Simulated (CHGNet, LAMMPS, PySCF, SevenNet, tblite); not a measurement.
# Rock-salt LiF, cohesive energy

Reference value: 4.46 eV/atom (measured, static lattice: zero-point vibration energy added; as tabulated in Mejia-Rodriguez and Trickey (2018), arXiv:1807.09216).

| level (code) | value (eV/atom) | cell (Å³/atom) | error (eV/atom) |
|---|---|---|---|
| EIM (LAMMPS) | 4.43 | 8.11 | -0.03 |
| GFN1-xTB (tblite) | 4.18 | 8.91 | -0.28 |
| CHGNet 0.3.0 (CHGNet) | 4.14 | 8.56 | -0.32 |
| CHGNet-r²SCAN (CHGNet) | 4.51 | 7.86 | +0.05 |
| SevenNet-0 (SevenNet) | 3.79 | 8.54 | -0.67 |
| Hartree–Fock (PySCF) | 3.37 ± 0.05 | 7.96 | -1.09 |
| MP2 (PySCF) | 4.56 ± 0.1 | 8.19 | +0.10 |

Leaving aside EIM, GFN1-xTB, CHGNet 0.3.0, CHGNet-r²SCAN, SevenNet-0, which can be fitted to such values or carry a doubt: Of these levels MP2 (+0.10 eV/atom) comes nearest. Farthest off: Hartree–Fock (-1.09 eV/atom). Of these only MP2 lands within 0.5 eV/atom.

A ± on a computed value is a rough bar: the spread of its extrapolation, a floor set from checks against published values, or a statistical error. GFN1-xTB: the free atoms are run in the same model without spin. GFN1-xTB: the method was fitted mainly to molecules. GFN1-xTB: the run uses a supercell at the zone centre in place of a k mesh. CHGNet 0.3.0, CHGNet-r²SCAN, SevenNet-0: free atoms can lie outside what these potentials were trained on. CHGNet 0.3.0: the energies of CHGNet 0.3.0 hold corrections fitted to measured formation enthalpies. Each level is taken at its own relaxed cell.

Empirical potentials (EIM) are fitted to chosen data, which need not cover the solid at hand: agreement can be built in, and what lay outside the fit can be far off. Machine-learned potentials (CHGNet 0.3.0, CHGNet-r²SCAN, SevenNet-0) are trained on DFT data, which may include these solids.

Differences are worked out from the printed values.
